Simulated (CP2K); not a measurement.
**C4H4O (furan) at PBE/TZV2P-MOLOPT-PBE-GTH (core potential)**

What is the energy change on altering one bond length of C4H4O (furan) at PBE/TZV2P-MOLOPT-PBE-GTH (core potential)? 

The calculation is run with CP2K 2026.2.

**Measured values to compare with.**

From NIST CCCBDB, for the gas: dipole moment 0.66 D.

The runs below are set against these values where they give the same quantity.

## (1) The structure to begin with

C4H4O: 9 atoms, total charge 0, spin state singlet. SMILES: `c1ccoc1`. The coordinates come from a PBE0-D4/def2-TZVP relaxation.

Bond lengths: C1–C2 1.427 Å, C2–C3 1.353 Å, C3–O4 1.351 Å, C1–C5 1.353 Å, O4–C5 1.351 Å, C1–H6 1.078 Å, C2–H7 1.078 Å, C3–H8 1.077 Å, C5–H9 1.077 Å. Some angles: C1–C2–C3 106.0°, C2–C1–C5 106.0°, C2–C3–O4 110.5°, C3–O4–C5 107.0°, C1–C5–O4 110.5°, C1–C2–H7 127.6°, C3–C2–H7 126.5°, C2–C1–H6 127.6°, C5–C1–H6 126.5°, C2–C3–H8 133.4°.

## (2) The energy at PBE/TZV2P-MOLOPT-PBE-GTH (core potential)

The input, calc.inp:

```
&FORCE_EVAL
  METHOD QUICKSTEP
  &DFT
    BASIS_SET_FILE_NAME BASIS_MOLOPT_UZH
    POTENTIAL_FILE_NAME POTENTIAL_UZH
    &QS
      METHOD GPW
      EPS_DEFAULT 1.0E-10
    &END QS
    &MGRID
      CUTOFF 400
      REL_CUTOFF 50
      NGRIDS 4
    &END MGRID
    &POISSON
      PERIODIC NONE
      POISSON_SOLVER MULTIPOLE
    &END POISSON
    &SCF
      SCF_GUESS ATOMIC
      EPS_SCF 1.0E-06
      MAX_SCF 150
      ADDED_MOS 5
      &DIAGONALIZATION
        ALGORITHM STANDARD
      &END DIAGONALIZATION
      &MIXING
        METHOD DIRECT_P_MIXING
        ALPHA 0.4
      &END MIXING
    &END SCF
    &XC
      &XC_FUNCTIONAL PBE
      &END XC_FUNCTIONAL
    &END XC
    &PRINT
      &MOMENTS
        PERIODIC F
        REFERENCE COM
        MAX_MOMENT 1
      &END MOMENTS
      &MO ON
        ENERGIES T
        OCCUPATION_NUMBERS T
        NDIGITS 6
        &EACH
          QS_SCF 0
        &END EACH
        ADD_LAST NUMERIC
      &END MO
      &HIRSHFELD OFF
      &END HIRSHFELD
    &END PRINT
  &END DFT
  # atoms, cell and kinds
  &SUBSYS
    # vacuum box
    &CELL
      ABC 10.2 11.3 9.4
      PERIODIC NONE
    &END CELL
    &COORD
      SCALED T
      C    0.52012255   0.60080973   0.49140957
      C    0.57272059   0.49229646   0.43868617
      C    0.49251471   0.40592478   0.48730319
      O    0.39442647   0.45259735   0.56592021
      C    0.41243627   0.57104867   0.56746277
      H    0.55762255   0.68892478   0.47471809
      H    0.65867157   0.48048230   0.37345213
      H    0.49191667   0.31107522   0.47580319
      H    0.34132843   0.62157080   0.62654787
    &END COORD
    &KIND C
      BASIS_SET TZV2P-MOLOPT-PBE-GTH-q4
      POTENTIAL GTH-PBE-q4
    &END KIND
    &KIND O
      BASIS_SET TZV2P-MOLOPT-PBE-GTH-q6
      POTENTIAL GTH-PBE-q6
    &END KIND
    &KIND H
      BASIS_SET TZV2P-MOLOPT-PBE-GTH-q1
      POTENTIAL GTH-PBE-q1
    &END KIND
  &END SUBSYS
&END FORCE_EVAL

&GLOBAL
  PROJECT_NAME calc
  RUN_TYPE ENERGY
  PRINT_LEVEL MEDIUM
&END GLOBAL
```

Command:

```console
$ OMP_NUM_THREADS=1 cp2k.psmp -i calc.inp -o calc.out
```

The log of the run:

```text
CP2K| version string:                                       CP2K version 2026.2
[...]
 GLOBAL| Method name                                                        CP2K
[...]
 GLOBAL| Run type                                                         ENERGY
[...]
 DFT| Spin restricted Kohn-Sham (RKS) calculation                            RKS
 DFT| Multiplicity                                                             1
[...]
 DFT| Charge                                                                   0
[...]
 FUNCTIONAL| PBE:
 QS| Method:                                                                 GPW
[...]
 QS| Density cutoff [a.u.]:                                                200.0
[...]
 QS| Relative density cutoff [a.u.]:                                        25.0
[...]
                             - Atoms:                                          9
[...]
                             - Spherical basis functions:                    201
[...]
 Number of electrons:                                                         26
[...]
     1 P_Mix/Diag. 0.40E+00    1.3     0.75445032       -40.8681612140 -4.09E+01
[...]
    16 DIIS/Diag.  0.12E-06    1.4     0.00000019       -41.1153284759 -1.60E-12
  *** SCF run converged in    16 steps ***
[...]
  Overlap energy of the core charge distribution:               0.00000307331997
  Self energy of the core charge distribution:               -100.49374699195539
  Core Hamiltonian energy:                                     30.65421097179595
  Hartree energy:                                              40.62823055130148
  Exchange-correlation energy:                                -11.90402608032487
  Total energy:                                               -41.11532847586285
[...]
                     Mulliken Population Analysis
 #  Atom  Element  Kind  Atomic population                           Net charge
       1     C        1          3.959917                              0.040083
       2     C        1          3.960323                              0.039677
       3     C        1          3.754964                              0.245036
       4     O        2          6.443046                             -0.443046
       5     C        1          3.755134                              0.244866
       6     H        3          1.052898                             -0.052898
       7     H        3          1.052622                             -0.052622
       8     H        3          1.010615                             -0.010615
       9     H        3          1.010481                             -0.010481
 # Total charge                             26.000000                  0.000000
[...]
  Dipole moment [Debye]
    X=  0.4185137E+00 Y=  0.2836472E+00 Z= -0.2552790E+00  Total=      0.5663716
 ENERGY| Total FORCE_EVAL ( QS ) energy [hartree]            -41.115328475862853
[...]
```

Run time: 24 s. Hardware: 1 thread of Arm Neoverse V1, shared host; peak memory 0.83 GiB.

## (3) The distorted shape, same level

The input, gas.inp:

```
&FORCE_EVAL
  METHOD QS
  &DFT
    BASIS_SET_FILE_NAME BASIS_MOLOPT_UZH
    POTENTIAL_FILE_NAME POTENTIAL_UZH
    ! Quickstep
    &QS
      METHOD GPW
      EPS_DEFAULT 1.0E-10
    &END
    &MGRID
      CUTOFF 400
      REL_CUTOFF 50
      NGRIDS 4
    &END
    ! cluster boundary conditions
    &POISSON
      PERIODIC NONE
      POISSON_SOLVER MULTIPOLE
    &END
    ! SCF settings
    &SCF
      SCF_GUESS ATOMIC
      EPS_SCF 1.0E-06
      MAX_SCF 50
      &OT
        MINIMIZER DIIS
        PRECONDITIONER FULL_ALL
      &END
      &OUTER_SCF
        EPS_SCF 1.0E-06
        MAX_SCF 10
      &END
    &END
    ! functional
    &XC
      &XC_FUNCTIONAL PBE
      &END
    &END
    ! extra output
    &PRINT
      &MOMENTS
        PERIODIC F
        REFERENCE COM
        MAX_MOMENT 1
      &END
      &MO_CUBES
        NLUMO 5
        NHOMO -1
        WRITE_CUBE F
      &END
      &HIRSHFELD OFF
      &END
    &END
  &END
  &SUBSYS
    &CELL
      ABC 10.6 11.3 9.7
      PERIODIC NONE
    &END
    &COORD
      UNIT bohr
      C      1.2165528     1.3075639    -0.6835461
      C      2.2303908    -1.0096183    -1.6200943
      C      0.6844059    -2.8539910    -0.7564895
      O     -1.2062651    -1.8573494     0.6400181
      C     -0.8591224     0.6720490     0.6674191
      H      1.9393730     3.1891642    -0.9800441
      H      3.8871137    -1.2618967    -2.7788744
      H      0.6728786    -4.8793995    -0.9607689
      H     -2.9150915     2.2903481     2.2417821
    &END
    &TOPOLOGY
      &CENTER_COORDINATES
      &END
    &END
    &KIND C
      BASIS_SET TZV2P-MOLOPT-PBE-GTH-q4
      POTENTIAL GTH-PBE-q4
    &END
    &KIND O
      BASIS_SET TZV2P-MOLOPT-PBE-GTH-q6
      POTENTIAL GTH-PBE-q6
    &END
    &KIND H
      BASIS_SET TZV2P-MOLOPT-PBE-GTH-q1
      POTENTIAL GTH-PBE-q1
    &END
  &END
&END

&GLOBAL
  PROJECT gas
  RUN_TYPE ENERGY
  PRINT_LEVEL MEDIUM
&END
```

Command:

```console
$ OMP_NUM_THREADS=1 cp2k.psmp gas.inp > gas.out
```

The log of the run, shortened:

```text
CP2K| version string:                                       CP2K version 2026.2
[...]
 GLOBAL| Method name                                                        CP2K
[...]
 GLOBAL| Run type                                                         ENERGY
[...]
 DFT| Spin restricted Kohn-Sham (RKS) calculation                            RKS
 DFT| Multiplicity                                                             1
[...]
 DFT| Charge                                                                   0
[...]
 FUNCTIONAL| PBE:
 QS| Method:                                                                 GPW
[...]
 QS| Density cutoff [a.u.]:                                                200.0
[...]
 QS| Relative density cutoff [a.u.]:                                        25.0
[...]
                             - Atoms:                                          9
[...]
                             - Spherical basis functions:                    201
[...]
 Number of electrons:                                                         26
[...]
     1 OT DIIS     0.15E+00    1.3     0.15787571       -36.8059503358 -3.68E+01
[...]
     6 OT DIIS     0.15E+00    1.4     0.00000052       -41.0381252233 -4.27E-10
  *** SCF run converged in     6 steps ***
[...]
  Overlap energy of the core charge distribution:               0.00000262082520
  Self energy of the core charge distribution:               -100.49374699195539
  Core Hamiltonian energy:                                     30.32650047901161
  Hartree energy:                                              40.90035419413285
  Exchange-correlation energy:                                -11.77123552530336
  Total energy:                                               -41.03812522328909
[...]
                     Mulliken Population Analysis
 #  Atom  Element  Kind  Atomic population                           Net charge
       1     C        1          4.014470                             -0.014470
       2     C        1          3.954419                              0.045581
       3     C        1          3.759926                              0.240074
       4     O        2          6.475150                             -0.475150
[...]
  Dipole moment [Debye]
    X=  0.5564802E+00 Y=  0.1481036E+00 Z= -0.3648676E+00  Total=      0.6817135
[...]
 HOMO - LUMO gap [eV] :    4.121188
 ENERGY| Total FORCE_EVAL ( QS ) energy [hartree]            -41.038125223289086
[...]
```

Wall time 82 s (1 thread of Arm Neoverse V1, shared host); peak memory 0.85 GiB.

## (4) Outcome

Level: PBE/TZV2P-MOLOPT-PBE-GTH (core potential).

| quantity | value |
| --- | --- |
| first shape: total energy | -41.11533 Eh |
| first shape: dipole moment | 0.57 D |
| first shape: HOMO energy | -5.64 eV |
| first shape: LUMO energy | -0.67 eV |
| first shape: HOMO–LUMO gap | 4.96 eV |
| distorted shape: total energy | -41.03813 Eh |
| distorted shape: dipole moment | 0.68 D |
| distorted shape: HOMO energy | -5.70 eV |
| distorted shape: LUMO energy | -1.58 eV |
| distorted shape: HOMO–LUMO gap | 4.12 eV |
| energy change with the C5–H9 bond stretched from 1.077 to 1.616 Å | 2.101 eV |

In words: With the C5–H9 bond stretched from 1.077 to 1.616 Å the energy rises by 2.10 eV (48 kcal/mol). The first shape isn't relaxed at this level, so the change isn't measured from a minimum. Experiment gives 0.66 D for the dipole moment (NIST CCCBDB), so the computed value is 0.09 D (14 %) too low.
